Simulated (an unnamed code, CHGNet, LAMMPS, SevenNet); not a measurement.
## Ladder of methods for the elastic constant C11 of rock-salt NiO

Reference value: 271 GPa (measured, 298 K, not corrected to a static lattice, measurements of NiO scatter widely, sources range from 224 to 345; as tabulated in Pitike et al. (2020), arXiv:2004.06613).

### Question
Put these levels in order of the elastic constant C11 that they give for rock-salt NiO, smallest first: CHGNet 0.3.0 (CHGNet), LDA (unnamed code), PBE (unnamed code), SevenNet-l3i5 (SevenNet), ionic model lewis1985a (rigid ions, LAMMPS).

### Answer
CHGNet 0.3.0 (219 GPa), ionic model lewis1985a (261 GPa), SevenNet-l3i5 (295 GPa), PBE (337 GPa), LDA (431 GPa)

Unless a cell is named, each level is at its own relaxed cell (ionic model lewis1985a 9.12, CHGNet 0.3.0 9.43, SevenNet-l3i5 9.42, LDA 8.38, PBE 9.21 Å³/atom).

Differences against the reference: ionic model lewis1985a -3.7 %, CHGNet 0.3.0 -19.2 %, SevenNet-l3i5 +8.9 %, LDA +59 %, PBE +24 %.

The measured value isn't corrected to a static lattice, so vibrations enter the comparison. A static lattice is as a rule stiffer than a warm one, by over a tenth in soft solids. Spin-polarised runs: PBE (opposed moments), LDA (opposed moments). Each level is taken at its own relaxed cell. The unnamed code's density-functional and Hartree–Fock values are scalar-relativistic unless marked +SOC, with PAW data made under PBE.

Empirical potentials (ionic model lewis1985a) are fitted to chosen data, which need not cover the solid at hand: agreement can be built in, and what lay outside the fit can be far off. Machine-learned potentials (CHGNet 0.3.0, SevenNet-l3i5) are trained on DFT data, which may include these solids.

Differences are worked out from the printed values.
